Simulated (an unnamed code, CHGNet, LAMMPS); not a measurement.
How well does each level of theory give the elastic constant C12 of rock-salt NiO?

Reference value: 125 GPa (measured, 298 K, no zero-point or thermal correction, measurements of NiO scatter widely, sources range from 97.0 to 141; as tabulated in Pitike et al. (2020), arXiv:2004.06613).

```json
[
 {"level (code)": "ionic model lewis1985a (rigid ions, LAMMPS)", "value (GPa)": "174", "cell (Å³/atom)": "9.12", "difference (%)": "+39"},
 {"level (code)": "ionic model pedone2006 (rigid ions, LAMMPS)", "value (GPa)": "117", "cell (Å³/atom)": "9.19", "difference (%)": "-6.4"},
 {"level (code)": "CTIP NiO.ctip (LAMMPS)", "value (GPa)": "42.8", "cell (Å³/atom)": "8.73", "difference (%)": "-66"},
 {"level (code)": "CHGNet 0.3.0 (CHGNet)", "value (GPa)": "92.9", "cell (Å³/atom)": "9.43", "difference (%)": "-26"},
 {"level (code)": "LDA (unnamed code)", "value (GPa)": "163", "cell (Å³/atom)": "8.38", "difference (%)": "+30"},
 {"level (code)": "PBE (unnamed code)", "value (GPa)": "121", "cell (Å³/atom)": "9.21", "difference (%)": "-3.2"},
 {"level (code)": "PBEsol (unnamed code)", "value (GPa)": "138", "cell (Å³/atom)": "8.74", "difference (%)": "+10.4"}
]
```

Leaving aside ionic model lewis1985a, ionic model pedone2006, CTIP NiO.ctip, which can be fitted to such values or carry a doubt: The reference is not for a static lattice or low temperature, so close values are not ranked against it.

The measured value isn't corrected to a static lattice, so vibrations enter the comparison. Spin-polarised runs: LDA (opposed moments), PBE (opposed moments), PBEsol (opposed moments). Each level is taken at its own relaxed cell. The unnamed code's density-functional and Hartree–Fock values are scalar-relativistic unless marked +SOC, with PAW data made under PBE.

Empirical potentials (CTIP NiO.ctip, ionic model lewis1985a, ionic model pedone2006) are fitted to chosen data, which need not cover the solid at hand: agreement can be built in, and what lay outside the fit can be far off. Machine-learned potentials (CHGNet 0.3.0) are trained on DFT data, which may include these solids.

Differences are worked out from the printed values.

The unnamed code is an electronic-structure program.
